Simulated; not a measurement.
According to plane-wave PAW r²SCAN, BaTe in the rock salt structure (Fm-3m) relaxes to a = 7.063 Å. Ba has 6 nearest neighbours from 3.53 Å (octahedral); Te has 6 nearest neighbours from 3.53 Å (octahedral). Its formation energy from the elements is -2121 meV/atom, with no fitted shifts.

The Kohn–Sham gap is 2.00 eV (indirect). The valence maximum lies at Γ and the conduction minimum at X (3 equivalent valleys). HSE06 on the same cell gives 2.35 eV. Gap from r²SCAN with spin–orbit coupling: 1.74 eV. The electron mass is 0.28, 0.28, 1.3 mₑ (principal values).

The bulk modulus is 306 kbar. The relaxed-ion elastic constants in GPa are C11 = 72.7, C12 = 9.6, C44 = 12.1. The elastic constants imply a Debye temperature near 178 K. Perturbation theory gives ε∞ = 5.31. Letting the ions move raises it to ε0 = 11.5. Born charges are Ba +2.53, Te -2.53 e. Without the LO–TO term the highest mode at Γ lies at 93 cm⁻¹. Bader charges are Ba +1.43, Te -1.43 e.

Measured, for comparison: gap (eV) 3.08 [optical gap; below room temperature; 113 K; as given in M J Lucero, T M Henderson, G E Scuseria, Journal of Physics Condensed Matter (2012), arXiv:1111.4515] against 2.00 (1.74 with spin–orbit coupling); HSE06 2.35; a (Å) 7.007 [room temperature; as given in M J Lucero, T M Henderson, G E Scuseria, Journal of Physics Condensed Matter (2012), arXiv:1111.4515] against 7.063. The calculation is for a static lattice.

The cell was relaxed with r²SCAN under the symmetry of its start; of distortions, only those at the zone centre were tested. The references are the lowest solids computed at this level, not always the standard phases. Spin–orbit coupling is left out wherever it is not named.

Potentials: the later of the program's two PAW sets.
